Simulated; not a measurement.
# AlS (doublet): wB97X-V, wB97M-V over a scan of the distance Al1–S2, 6-31G, part 2 of 2

Gaussian basis; 6-31G, all electrons in the functionals.

## (15) wB97M-V, 2.032 Å

in.yaml

```yaml
crystal:
  periodic: [false, false, false]
  atoms:
    - {symbol: Al, position_ang: [0.000000, 0.000000, 0.000000]}
    - {symbol: S, position_ang: [0.000000, 0.000000, 2.031600]}
basis:
  gaussian: {orbitals: 6-31G}
magnetization: {spin_polarized: true, initial_magnetization: 1}
hamiltonian: {xc: {name: wB97M-V}}
output: {orbitals: {seedname: orbitals}}
```

Launch:

```
$ dft run in.yaml --threads 1 --pin off --events-out ev --progress --plain --max-ram 2393MiB
```

What it wrote, cut to the lines that bear on the results:

```text
Functional definition: wB97M-V
  name "wB97M-V"
  cite "Mardirossian & Head-Gordon, J. Chem. Phys. 144, 214110 (2016) doi:10.1063/1.4952647"
  cite "Becke, J. Chem. Phys. 107, 8554 (1997) doi:10.1063/1.475007"
  cite "Vydrov & Van Voorhis, J. Chem. Phys. 133, 244103 (2010) doi:10.1063/1.3521275"
  # Of w^i u^j: cxij and so on, Table III.
[...]
  gx(w, u) = 1 - cx + cx01*u + cx10*w
  gss(w, u) = css00 + css04*u^4 + css10*w + css20*w^2 + css43*w^4*u^3
  gos(w, u) = cos00 + cos10*w + (cos20 + cos21*u)*w^2 + (cos60 + cos61*u)*w^6
[...]
      + integral(e_c_pw_mod_opposite_spin*gos(b97_w_opposite, b97_u_opposite)) + vv10(b, c)
279 factors; integrals over basis functions are off by at most 1.1e-4 eV
116 factors; integrals over basis functions are off by at most 3.6e-6 eV
[...]
mean field -17429.23951243 eV, -640.5127381188 hartree, gradient 2.3e-5 eV, S^2 0.755371; 1 other end points of the search recorded, 0 dependent functions left out
reference -17429.23954458 eV, -640.5127393003 hartree; 15, 14 occupied and 11, 12 virtual orbitals, 279 factors
Total energy: -17429.23954458 eV, -640.5127393003 hartree
```

Run time: 2.3 s. Hardware: 1 thread of INTEL XEON PLATINUM 8581C at 2.10GHz, shared host.

From the report: ⟨S²⟩ of the determinant 0.755 (pure doublet: 0.75).

## (16) wB97M-V, 2.262 Å

in.yaml

```yaml
crystal:
  periodic: [false, false, false]
  atoms:
    - {symbol: Al, position_ang: [0.000000, 0.000000, 0.000000]}
    - {symbol: S, position_ang: [0.000000, 0.000000, 2.262000]}
basis:
  gaussian: {orbitals: 6-31G}
magnetization: {spin_polarized: true, initial_magnetization: 1}
hamiltonian: {xc: {name: wB97M-V}}
output: {forces: true, orbitals: {seedname: orbitals}}
```

The command is unchanged.

What it wrote, cut to the lines that bear on the results:

```text
Functional definition: wB97M-V
  name "wB97M-V"
  cite "Mardirossian & Head-Gordon, J. Chem. Phys. 144, 214110 (2016) doi:10.1063/1.4952647"
  cite "Becke, J. Chem. Phys. 107, 8554 (1997) doi:10.1063/1.475007"
  cite "Vydrov & Van Voorhis, J. Chem. Phys. 133, 244103 (2010) doi:10.1063/1.3521275"
  # Of w^i u^j: cxij and so on, Table III.
[...]
  gx(w, u) = 1 - cx + cx01*u + cx10*w
  gss(w, u) = css00 + css04*u^4 + css10*w + css20*w^2 + css43*w^4*u^3
  gos(w, u) = cos00 + cos10*w + (cos20 + cos21*u)*w^2 + (cos60 + cos61*u)*w^6
[...]
      + integral(e_c_pw_mod_opposite_spin*gos(b97_w_opposite, b97_u_opposite)) + vv10(b, c)
278 factors; integrals over basis functions are off by at most 1.1e-4 eV
116 factors; integrals over basis functions are off by at most 5.0e-6 eV
[...]
mean field -17429.20647693 eV, -640.5115240867 hartree, gradient 8.7e-6 eV, S^2 0.758880; 1 other end points of the search recorded, 0 dependent functions left out
[...]
reference -17429.20650941 eV, -640.5115252805 hartree; 15, 14 occupied and 11, 12 virtual orbitals, 278 factors
Total energy: -17429.20650941 eV, -640.5115252805 hartree
Atom 0 at     0.000000     0.000000     0.000000 Å, force     0.000000    -0.000000     1.381398 eV/Å
Atom 1 at     0.000000     0.000000     2.262000 Å, force     0.000000    -0.000000    -1.381398 eV/Å
Dipole moment:     0.000000    -0.000000    -0.992419 e Å
```

It took 3 s on 1 thread of INTEL XEON PLATINUM 8581C at 2.10GHz, shared host.

From the report: ⟨S²⟩ of the determinant 0.759 (pure doublet: 0.75).

From 2.032 Å: +3.2 kJ/mol.

## (17) wB97M-V, 2.471 Å

Edit in.yaml of step 16 so:

```diff
@@ -4,3 +4,3 @@
     - {symbol: Al, position_ang: [0.000000, 0.000000, 0.000000]}
-    - {symbol: S, position_ang: [0.000000, 0.000000, 2.262000]}
+    - {symbol: S, position_ang: [0.000000, 0.000000, 2.471000]}
 basis:
```

Launched as before.

What it wrote, cut to the lines that bear on the results:

```text
Functional definition: wB97M-V
  name "wB97M-V"
  cite "Mardirossian & Head-Gordon, J. Chem. Phys. 144, 214110 (2016) doi:10.1063/1.4952647"
  cite "Becke, J. Chem. Phys. 107, 8554 (1997) doi:10.1063/1.475007"
  cite "Vydrov & Van Voorhis, J. Chem. Phys. 133, 244103 (2010) doi:10.1063/1.3521275"
  # Of w^i u^j: cxij and so on, Table III.
[...]
  gx(w, u) = 1 - cx + cx01*u + cx10*w
  gss(w, u) = css00 + css04*u^4 + css10*w + css20*w^2 + css43*w^4*u^3
  gos(w, u) = cos00 + cos10*w + (cos20 + cos21*u)*w^2 + (cos60 + cos61*u)*w^6
[...]
      + integral(e_c_pw_mod_opposite_spin*gos(b97_w_opposite, b97_u_opposite)) + vv10(b, c)
278 factors; integrals over basis functions are off by at most 1.1e-4 eV
116 factors; integrals over basis functions are off by at most 2.9e-6 eV
[...]
mean field -17429.13163495 eV, -640.5087736947 hartree, gradient 3.2e-6 eV, S^2 0.752164; 4 other end points of the search recorded, 0 dependent functions left out
[...]
reference -17429.13166747 eV, -640.5087748898 hartree; 15, 14 occupied and 11, 12 virtual orbitals, 278 factors
Total energy: -17429.13166747 eV, -640.5087748898 hartree
Atom 0 at     0.000000     0.000000     0.000000 Å, force    -0.000000    -0.000000     0.620077 eV/Å
Atom 1 at     0.000000     0.000000     2.471000 Å, force     0.000000     0.000000    -0.620077 eV/Å
Dipole moment:    -0.000000     0.000000    -0.708931 e Å
```

Run time: 6 s. Hardware: 1 thread of INTEL XEON PLATINUM 8581C at 2.10GHz, shared host.

From the report: ⟨S²⟩ of the determinant 0.752 (pure doublet: 0.75).

From 2.032 Å: +10.4 kJ/mol.

## (18) wB97M-V, 2.839 Å

Edit in.yaml of step 17 so:

```diff
@@ -4,3 +4,3 @@
     - {symbol: Al, position_ang: [0.000000, 0.000000, 0.000000]}
-    - {symbol: S, position_ang: [0.000000, 0.000000, 2.471000]}
+    - {symbol: S, position_ang: [0.000000, 0.000000, 2.839000]}
 basis:
```

Same command.

What it wrote, cut to the lines that bear on the results:

```text
Functional definition: wB97M-V
  name "wB97M-V"
  cite "Mardirossian & Head-Gordon, J. Chem. Phys. 144, 214110 (2016) doi:10.1063/1.4952647"
  cite "Becke, J. Chem. Phys. 107, 8554 (1997) doi:10.1063/1.475007"
  cite "Vydrov & Van Voorhis, J. Chem. Phys. 133, 244103 (2010) doi:10.1063/1.3521275"
  # Of w^i u^j: cxij and so on, Table III.
[...]
  gx(w, u) = 1 - cx + cx01*u + cx10*w
  gss(w, u) = css00 + css04*u^4 + css10*w + css20*w^2 + css43*w^4*u^3
  gos(w, u) = cos00 + cos10*w + (cos20 + cos21*u)*w^2 + (cos60 + cos61*u)*w^6
[...]
      + integral(e_c_pw_mod_opposite_spin*gos(b97_w_opposite, b97_u_opposite)) + vv10(b, c)
278 factors; integrals over basis functions are off by at most 1.2e-4 eV
116 factors; integrals over basis functions are off by at most 3.2e-6 eV
[...]
mean field -17428.64869760 eV, -640.4910260746 hartree, gradient 2.0e-5 eV, S^2 0.754353; 4 other end points of the search recorded, 0 dependent functions left out
[...]
reference -17428.64873131 eV, -640.4910273131 hartree; 15, 14 occupied and 11, 12 virtual orbitals, 278 factors
Total energy: -17428.64873131 eV, -640.4910273131 hartree
Atom 0 at     0.000000     0.000000     0.000000 Å, force    -0.000000    -0.000000     1.719127 eV/Å
Atom 1 at     0.000000     0.000000     2.839000 Å, force    -0.000000    -0.000000    -1.719127 eV/Å
Dipole moment:     0.000000     0.000000    -1.134961 e Å
```

Wall time 5.5 s (1 thread of INTEL XEON PLATINUM 8581C at 2.10GHz, shared host).

From the report: ⟨S²⟩ of the determinant 0.754 (pure doublet: 0.75).

From 2.032 Å: +57.0 kJ/mol.

## (19) wB97M-V, 3.234 Å

Edit in.yaml of step 18 so:

```diff
@@ -4,3 +4,3 @@
     - {symbol: Al, position_ang: [0.000000, 0.000000, 0.000000]}
-    - {symbol: S, position_ang: [0.000000, 0.000000, 2.839000]}
+    - {symbol: S, position_ang: [0.000000, 0.000000, 3.234000]}
 basis:
```

The command is unchanged.

What it wrote, cut to the lines that bear on the results:

```text
Functional definition: wB97M-V
  name "wB97M-V"
  cite "Mardirossian & Head-Gordon, J. Chem. Phys. 144, 214110 (2016) doi:10.1063/1.4952647"
  cite "Becke, J. Chem. Phys. 107, 8554 (1997) doi:10.1063/1.475007"
  cite "Vydrov & Van Voorhis, J. Chem. Phys. 133, 244103 (2010) doi:10.1063/1.3521275"
  # Of w^i u^j: cxij and so on, Table III.
[...]
  gx(w, u) = 1 - cx + cx01*u + cx10*w
  gss(w, u) = css00 + css04*u^4 + css10*w + css20*w^2 + css43*w^4*u^3
  gos(w, u) = cos00 + cos10*w + (cos20 + cos21*u)*w^2 + (cos60 + cos61*u)*w^6
[...]
      + integral(e_c_pw_mod_opposite_spin*gos(b97_w_opposite, b97_u_opposite)) + vv10(b, c)
278 factors; integrals over basis functions are off by at most 1.3e-4 eV
116 factors; integrals over basis functions are off by at most 4.1e-6 eV
[...]
mean field -17427.93772444 eV, -640.4648982928 hartree, gradient 5.5e-6 eV, S^2 0.761675; 4 other end points of the search recorded, 0 dependent functions left out
[...]
reference -17427.93775935 eV, -640.4648995756 hartree; 15, 14 occupied and 11, 12 virtual orbitals, 278 factors
Total energy: -17427.93775935 eV, -640.4648995756 hartree
Atom 0 at     0.000000     0.000000     0.000000 Å, force    -0.000000     0.000000     1.787024 eV/Å
Atom 1 at     0.000000     0.000000     3.234000 Å, force     0.000000    -0.000000    -1.787024 eV/Å
Dipole moment:     0.000000     0.000000    -1.541837 e Å
```

Wall time 5.5 s (1 thread of INTEL XEON PLATINUM 8581C at 2.10GHz, shared host).

From the report: ⟨S²⟩ of the determinant 0.762 (pure doublet: 0.75).

From 2.032 Å: +125.6 kJ/mol.

## (20) wB97M-V, 3.740 Å

Edit in.yaml of step 19 so:

```diff
@@ -4,3 +4,3 @@
     - {symbol: Al, position_ang: [0.000000, 0.000000, 0.000000]}
-    - {symbol: S, position_ang: [0.000000, 0.000000, 3.234000]}
+    - {symbol: S, position_ang: [0.000000, 0.000000, 3.740000]}
 basis:
```

The command is unchanged.

What it wrote, cut to the lines that bear on the results:

```text
Functional definition: wB97M-V
  name "wB97M-V"
  cite "Mardirossian & Head-Gordon, J. Chem. Phys. 144, 214110 (2016) doi:10.1063/1.4952647"
  cite "Becke, J. Chem. Phys. 107, 8554 (1997) doi:10.1063/1.475007"
  cite "Vydrov & Van Voorhis, J. Chem. Phys. 133, 244103 (2010) doi:10.1063/1.3521275"
  # Of w^i u^j: cxij and so on, Table III.
[...]
  gx(w, u) = 1 - cx + cx01*u + cx10*w
  gss(w, u) = css00 + css04*u^4 + css10*w + css20*w^2 + css43*w^4*u^3
  gos(w, u) = cos00 + cos10*w + (cos20 + cos21*u)*w^2 + (cos60 + cos61*u)*w^6
[...]
      + integral(e_c_pw_mod_opposite_spin*gos(b97_w_opposite, b97_u_opposite)) + vv10(b, c)
278 factors; integrals over basis functions are off by at most 1.4e-4 eV
116 factors; integrals over basis functions are off by at most 4.2e-6 eV
[...]
mean field -17427.11515390 eV, -640.4346693828 hartree, gradient 1.6e-5 eV, S^2 0.852210; 7 other end points of the search recorded, 0 dependent functions left out
[...]
reference -17427.11518987 eV, -640.4346707047 hartree; 15, 14 occupied and 11, 12 virtual orbitals, 278 factors
Total energy: -17427.11518987 eV, -640.4346707047 hartree
Atom 0 at     0.000000     0.000000     0.000000 Å, force    -0.000000     0.000000     1.401671 eV/Å
Atom 1 at     0.000000     0.000000     3.740000 Å, force     0.000000     0.000000    -1.401671 eV/Å
Dipole moment:     0.000000     0.000000    -1.893914 e Å
```

Run time: 6.5 s. Hardware: 1 thread of INTEL XEON PLATINUM 8581C at 2.10GHz, shared host.

From the report: ⟨S²⟩ of the determinant 0.852 (pure doublet: 0.75).

From 2.032 Å: +205.0 kJ/mol.

## (21) wB97M-V, 4.447 Å

in.yaml

```yaml
crystal:
  periodic: [false, false, false]
  atoms:
    - {symbol: Al, position_ang: [0.000000, 0.000000, 0.000000]}
    - {symbol: S, position_ang: [0.000000, 0.000000, 4.447000]}
basis:
  gaussian: {orbitals: 6-31G}
magnetization: {spin_polarized: true, initial_magnetization: 1}
hamiltonian: {xc: {name: wB97M-V}}
output: {orbitals: {seedname: orbitals}}
```

The command is unchanged.

What it wrote, cut to the lines that bear on the results:

```text
Functional definition: wB97M-V
  name "wB97M-V"
  cite "Mardirossian & Head-Gordon, J. Chem. Phys. 144, 214110 (2016) doi:10.1063/1.4952647"
  cite "Becke, J. Chem. Phys. 107, 8554 (1997) doi:10.1063/1.475007"
  cite "Vydrov & Van Voorhis, J. Chem. Phys. 133, 244103 (2010) doi:10.1063/1.3521275"
  # Of w^i u^j: cxij and so on, Table III.
[...]
  gx(w, u) = 1 - cx + cx01*u + cx10*w
  gss(w, u) = css00 + css04*u^4 + css10*w + css20*w^2 + css43*w^4*u^3
  gos(w, u) = cos00 + cos10*w + (cos20 + cos21*u)*w^2 + (cos60 + cos61*u)*w^6
[...]
      + integral(e_c_pw_mod_opposite_spin*gos(b97_w_opposite, b97_u_opposite)) + vv10(b, c)
278 factors; integrals over basis functions are off by at most 2.3e-4 eV
116 factors; integrals over basis functions are off by at most 3.9e-6 eV
[...]
mean field -17426.41717819 eV, -640.4090192485 hartree, gradient 4.6e-6 eV, S^2 1.300056; 10 other end points of the search recorded, 0 dependent functions left out
reference -17426.41721512 eV, -640.4090206059 hartree; 15, 14 occupied and 11, 12 virtual orbitals, 278 factors
Total energy: -17426.41721512 eV, -640.4090206059 hartree
```

Wall time 11 s (1 thread of INTEL XEON PLATINUM 8581C at 2.10GHz, shared host).

From the report: ⟨S²⟩ of the determinant 1.300 (pure doublet: 0.75). The determinant is far from a pure spin state, so its energy mixes those of several spin states (harmless only where they are near-degenerate, as at dissociation).

From 2.032 Å: +272.3 kJ/mol.

## (22) wB97M-V, 5.351 Å

in.yaml

```yaml
crystal:
  periodic: [false, false, false]
  atoms:
    - {symbol: Al, position_ang: [0.000000, 0.000000, 0.000000]}
    - {symbol: S, position_ang: [0.000000, 0.000000, 5.351000]}
basis:
  gaussian: {orbitals: 6-31G}
magnetization: {spin_polarized: true, initial_magnetization: 1}
hamiltonian: {xc: {name: wB97M-V}}
output: {forces: true, orbitals: {seedname: orbitals}}
```

Launched as before.

What it wrote, cut to the lines that bear on the results:

```text
Functional definition: wB97M-V
  name "wB97M-V"
  cite "Mardirossian & Head-Gordon, J. Chem. Phys. 144, 214110 (2016) doi:10.1063/1.4952647"
  cite "Becke, J. Chem. Phys. 107, 8554 (1997) doi:10.1063/1.475007"
  cite "Vydrov & Van Voorhis, J. Chem. Phys. 133, 244103 (2010) doi:10.1063/1.3521275"
  # Of w^i u^j: cxij and so on, Table III.
[...]
  gx(w, u) = 1 - cx + cx01*u + cx10*w
  gss(w, u) = css00 + css04*u^4 + css10*w + css20*w^2 + css43*w^4*u^3
  gos(w, u) = cos00 + cos10*w + (cos20 + cos21*u)*w^2 + (cos60 + cos61*u)*w^6
[...]
      + integral(e_c_pw_mod_opposite_spin*gos(b97_w_opposite, b97_u_opposite)) + vv10(b, c)
278 factors; integrals over basis functions are off by at most 4.1e-4 eV
116 factors; integrals over basis functions are off by at most 3.3e-6 eV
[...]
mean field -17426.05589060 eV, -640.3957421745 hartree, gradient 1.3e-7 eV, S^2 1.610465; 9 other end points of the search recorded, 0 dependent functions left out
[...]
reference -17426.05592907 eV, -640.3957435883 hartree; 15, 14 occupied and 11, 12 virtual orbitals, 278 factors
Total energy: -17426.05592907 eV, -640.3957435883 hartree
Atom 0 at     0.000000     0.000000     0.000000 Å, force    -0.000000     0.000000     0.202854 eV/Å
Atom 1 at     0.000000     0.000000     5.351000 Å, force     0.000000    -0.000000    -0.202854 eV/Å
Dipole moment:     0.000000    -0.000000    -0.672962 e Å
```

Wall time 15 s (1 thread of INTEL XEON PLATINUM 8581C at 2.10GHz, shared host).

From the report: ⟨S²⟩ of the determinant 1.610 (pure doublet: 0.75). The determinant is far from a pure spin state, so its energy mixes those of several spin states (harmless only where they are near-degenerate, as at dissociation).

From 2.032 Å: +307.2 kJ/mol.

## (23) wB97M-V, 6.736 Å

in.yaml

```yaml
crystal:
  periodic: [false, false, false]
  atoms:
    - {symbol: Al, position_ang: [0.000000, 0.000000, 0.000000]}
    - {symbol: S, position_ang: [0.000000, 0.000000, 6.736000]}
basis:
  gaussian: {orbitals: 6-31G}
magnetization: {spin_polarized: true, initial_magnetization: 1}
hamiltonian: {xc: {name: wB97M-V}}
output: {orbitals: {seedname: orbitals}}
```

The command is unchanged.

What it wrote, cut to the lines that bear on the results:

```text
Functional definition: wB97M-V
  name "wB97M-V"
  cite "Mardirossian & Head-Gordon, J. Chem. Phys. 144, 214110 (2016) doi:10.1063/1.4952647"
  cite "Becke, J. Chem. Phys. 107, 8554 (1997) doi:10.1063/1.475007"
  cite "Vydrov & Van Voorhis, J. Chem. Phys. 133, 244103 (2010) doi:10.1063/1.3521275"
  # Of w^i u^j: cxij and so on, Table III.
[...]
  gx(w, u) = 1 - cx + cx01*u + cx10*w
  gss(w, u) = css00 + css04*u^4 + css10*w + css20*w^2 + css43*w^4*u^3
  gos(w, u) = cos00 + cos10*w + (cos20 + cos21*u)*w^2 + (cos60 + cos61*u)*w^6
[...]
      + integral(e_c_pw_mod_opposite_spin*gos(b97_w_opposite, b97_u_opposite)) + vv10(b, c)
278 factors; integrals over basis functions are off by at most 2.1e-4 eV
116 factors; integrals over basis functions are off by at most 3.6e-6 eV
[...]
mean field -17425.95577147 eV, -640.3920628643 hartree, gradient 2.4e-6 eV, S^2 1.746307; 7 other end points of the search recorded, 0 dependent functions left out
reference -17425.95581228 eV, -640.3920643640 hartree; 15, 14 occupied and 11, 12 virtual orbitals, 278 factors
Total energy: -17425.95581228 eV, -640.3920643640 hartree
```

Run time: 13 s. Hardware: 1 thread of INTEL XEON PLATINUM 8581C at 2.10GHz, shared host.

From the report: ⟨S²⟩ of the determinant 1.746 (pure doublet: 0.75). The determinant is far from a pure spin state, so its energy mixes those of several spin states (harmless only where they are near-degenerate, as at dissociation).

From 2.032 Å: +316.8 kJ/mol.

## (24) The comparison

The yardstick is full CI for this spin, exact in this basis with these frozen cores. It comes from earlier runs at the same points. Energies in kJ/mol, counted from 2.032 Å; blanks weren't run or aren't comparable.

| level | 1.601 Å | 1.832 Å | 2.032 Å | 2.262 Å | 2.471 Å | 2.839 Å | 3.234 Å | 3.740 Å | 4.447 Å | 5.351 Å | 6.736 Å |
| --- | --- | --- | --- | --- | --- | --- | --- | --- | --- | --- | --- |
| FCI | 529.1 | 111.5 | 0.0 | -7.2 | 19.2 | 53.7 | 110.6 | 177.1 | 238.1 | 264.3 | 269.4 |
| wB97X-V | 483.3 | 93.1 | 0.0 | 5.6 | 12.8 | 61.9 | 132.8 | 211.9 | 273.1 | 300.3 | 305.9 |
| wB97M-V | 485.0 | 94.7 | 0.0 | 3.2 | 10.4 | 57.0 | 125.6 | 205.0 | 272.3 | 307.2 | 316.8 |

Largest miss and mean time a point (FCI took 51 s a point; shared hosts):

| level | largest miss (kJ/mol) | where | time a point |
| --- | --- | --- | --- |
| wB97X-V | -45.8 | 1.601 Å | 5 s |
| wB97M-V | +47.4 | 6.736 Å | 6.5 s |

## (25) What came out

What follows sums up all 2 parts.

| quantity | value |
| --- | --- |
| span of the FCI curve | 536.3 kJ/mol |
| largest miss, wB97X-V | -45.8 kJ/mol (1.601 Å) |
| largest miss, wB97M-V | +47.4 kJ/mol (6.736 Å) |

**Reading.** Of the functionals, wB97X-V keep the smallest largest miss at the points compared (at most 45.8 kJ/mol) and wB97M-V strays most (47.4 kJ/mol, at 6.736 Å). wB97X-V, wB97M-V clearly break the spin symmetry at some points (⟨S²⟩ up to 1.00 above the pure value), so energy there is bought with a mixed spin. Functionals and the yardstick converge differently with the basis, so part of each miss in 6-31G is the basis.

Hardware used for the timed runs behind this: one thread of Intel Xeon Platinum 8581C. The machines were shared, and the program was a development build.
